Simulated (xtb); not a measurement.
xtb input (GFN1-xTB):

```bash
xtb mol.xyz --gfn 1 --sp --chrg 0 --uhf 1
```
mol.xyz:
```
7

C      0.17374100     0.87290308    -0.00032070
C      1.58893377     0.53736175    -0.01617525
Cl    -0.85056784    -0.69876990     0.00792755
H     -0.14506536     1.39307162     0.89742769
H     -0.16432700     1.39624905    -0.88913114
H      2.10649887     0.31243964     0.90551097
H      2.08649814     0.31573899    -0.94960019
```

Output:

```
-----------------------------------------------------------
     |                   =====================                   |
     |                           x T B                           |
     |                   =====================                   |
     |                         S. Grimme                         |
     |          Mulliken Center for Theoretical Chemistry        |
     |                    University of Bonn                     |
      -----------------------------------------------------------

   xtb is free software: you can redistribute it and/or modify it under
   the terms of the GNU Lesser General Public License as published by
   the Free Software Foundation, either version 3 of the License, or
   (at your option) any later version.

   xtb is distributed in the hope that it will be useful,
   but WITHOUT ANY WARRANTY; without even the implied warranty of
   MERCHANTABILITY or FITNESS FOR A PARTICULAR PURPOSE.  See the
   GNU Lesser General Public License for more details.

   Cite this work as:
   * C. Bannwarth, E. Caldeweyher, S. Ehlert, A. Hansen, P. Pracht,
     J. Seibert, S. Spicher, S. Grimme, WIREs Comput. Mol. Sci., 2020, 11,
     e01493. DOI: 10.1002/wcms.1493

   for GFN2-xTB:
   * C. Bannwarth, S. Ehlert and S. Grimme., J. Chem. Theory Comput., 2019,
     15, 1652-1671. DOI: 10.1021/acs.jctc.8b01176
   for GFN1-xTB:
   * S. Grimme, C. Bannwarth, P. Shushkov, J. Chem. Theory Comput., 2017,
     13, 1989-2009. DOI: 10.1021/acs.jctc.7b00118
   for GFN0-xTB:
   * P. Pracht, E. Caldeweyher, S. Ehlert, S. Grimme, ChemRxiv, 2019, preprint.
     DOI: 10.26434/chemrxiv.8326202.v1
   for GFN-FF:
   * S. Spicher and S. Grimme, Angew. Chem. Int. Ed., 2020, 59, 15665-15673.
     DOI: 10.1002/anie.202004239

   for ALPB and GBSA implicit solvation:
   * S. Ehlert, M. Stahn, S. Spicher, S. Grimme, J. Chem. Theory Comput.,
     2021, 17, 4250-4261. DOI: 10.1021/acs.jctc.1c00471

   for ddCOSMO and CPCM-X implicit solvation:
   * M. Stahn, S. Ehlert, S. Grimme, J. Phys. Chem. A,
     2023, XX, XXXX-XXXX. DOI: 10.1021/acs.jpca.3c04382

   for DFT-D4:
   * E. Caldeweyher, C. Bannwarth and S. Grimme, J. Chem. Phys., 2017,
     147, 034112. DOI: 10.1063/1.4993215
   * E. Caldeweyher, S. Ehlert, A. Hansen, H. Neugebauer, S. Spicher,
     C. Bannwarth and S. Grimme, J. Chem. Phys., 2019, 150, 154122.
     DOI: 10.1063/1.5090222
   * E. Caldeweyher, J.-M. Mewes, S. Ehlert and S. Grimme, Phys. Chem. Chem. Phys.
     2020, 22, 8499-8512. DOI: 10.1039/D0CP00502A

   for sTDA-xTB:
   * S. Grimme and C. Bannwarth, J. Chem. Phys., 2016, 145, 054103.
     DOI: 10.1063/1.4959605

   in the mass-spec context:
   * V. Asgeirsson, C. Bauer and S. Grimme, Chem. Sci., 2017, 8, 4879.
[...]
        14                         -0.0961961              -2.6176
        15                         -0.0635966              -1.7306
       ...                                ...                  ...
        25                          0.4107100              11.1760
      -------------------------------------------------------------
                  HL-Gap            0.1660544 Eh            4.5186 eV
             Fermi-level           -0.3560567 Eh           -9.6888 eV

 SCC (total)                   0 d,  0 h,  0 min,  0.006 sec
 SCC setup                      ...        0 min,  0.000 sec (  1.791%)
 Dispersion                     ...        0 min,  0.000 sec (  0.868%)
 classical contributions        ...        0 min,  0.000 sec (  0.485%)
 integral evaluation            ...        0 min,  0.001 sec ( 24.856%)
 iterations                     ...        0 min,  0.002 sec ( 30.210%)
 molecular gradient             ...        0 min,  0.002 sec ( 38.853%)
 printout                       ...        0 min,  0.000 sec (  2.707%)

         :::::::::::::::::::::::::::::::::::::::::::::::::::::
         ::                     SUMMARY                     ::
         :::::::::::::::::::::::::::::::::::::::::::::::::::::
         :: total energy             -10.548908147828 Eh    ::
         :: gradient norm              0.016895519371 Eh/a0 ::
         :: HOMO-LUMO gap              4.518571534203 eV    ::
         ::.................................................::
         :: SCC energy               -10.640625640670 Eh    ::
         :: -> electrostatic           0.003737424482 Eh    ::
         :: repulsion energy           0.093419466024 Eh    ::
         :: dispersion energy         -0.001701973182 Eh    ::
         :: halogen bond corr.         0.000000000000 Eh    ::
         :: add. restraining           0.000000000000 Eh    ::
         :: total charge               0.000000000000 e     ::
         :::::::::::::::::::::::::::::::::::::::::::::::::::::

           -------------------------------------------------
          |                Property Printout                |
           -------------------------------------------------

    * Orbital Energies and Occupations

         #    Occupation            Energy/Eh            Energy/eV
      -------------------------------------------------------------
         1        2.0000           -0.8943525             -24.3366
         2        2.0000           -0.6642541             -18.0753
         3        2.0000           -0.6201436             -16.8750
         4        2.0000           -0.5773791             -15.7113
         5        2.0000           -0.5410585             -14.7230
         6        2.0000           -0.5318833             -14.4733
         7        2.0000           -0.5135642             -13.9748
         8        2.0000           -0.4558947             -12.4055
         9        2.0000           -0.4527463             -12.3199
        10        1.0000           -0.3791783             -10.3180 (HOMO)
        11                         -0.2131238              -5.7994 (LUMO)
        12                         -0.1221473              -3.3238
        13                         -0.1146666              -3.1202
        14                         -0.0961961              -2.6176
        15                         -0.0635966              -1.7306
        16                         -0.0285785              -0.7777
        17                         -0.0281873              -0.7670
Note: The following floating-point exceptions are signalling: IEEE_DENORMAL
normal termination of xtb
        18                         -0.0217219              -0.5911
        19                         -0.0185912              -0.5059
        20                          0.0955761               2.6008
        21                          0.2004196               5.4537
       ...                                ...                  ...
        25                          0.4107100              11.1760
      -------------------------------------------------------------
                  HL-Gap            0.1660544 Eh            4.5186 eV
             Fermi-level           -0.3560567 Eh           -9.6888 eV

  Mulliken/CM5 charges         n(s)   n(p)   n(d)
     1C     0.07285 -0.02996   1.046  2.881  0.000
     2C    -0.07315 -0.17807   1.075  2.998  0.000
     3Cl   -0.17019 -0.17813   1.965  5.217 -0.011
     4H     0.04060  0.09612   0.959  0.000  0.000
     5H     0.04060  0.09612   0.959  0.000  0.000
     6H     0.04465  0.09697   0.955  0.000  0.000
     7H     0.04465  0.09697   0.955  0.000  0.000

Wiberg/Mayer (AO) data.
largest (>0.10) Wiberg bond orders for each atom

 ---------------------------------------------------------------------------
     #   Z sym  total        # sym  WBO       # sym  WBO       # sym  WBO
 ---------------------------------------------------------------------------
     1   6 C    3.954 --     2 C    1.187     4 H    0.981     5 H    0.981
                             3 Cl   0.805
     2   6 C    3.326 --     1 C    1.187     7 H    0.986     6 H    0.986
                             3 Cl   0.148
     3  17 Cl   0.984 --     1 C    0.805     2 C    0.148
     4   1 H    1.019 --     1 C    0.981
     5   1 H    1.019 --     1 C    0.981
     6   1 H    1.004 --     2 C    0.986
     7   1 H    1.004 --     2 C    0.986
 ---------------------------------------------------------------------------

Topologies differ in total number of bonds
Writing topology from bond orders to xtbtopo.mol

 dipole moment from electron density (au)
     X       Y       Z
   0.4316   0.6167  -0.0036  total (Debye):    1.913

           -------------------------------------------------
          | TOTAL ENERGY              -10.548908147828 Eh   |
          | GRADIENT NORM               0.016895519371 Eh/α |
          | HOMO-LUMO GAP               4.518571534203 eV   |
           -------------------------------------------------

------------------------------------------------------------------------
------------------------------------------------------------------------
 total:
 SCF:
```
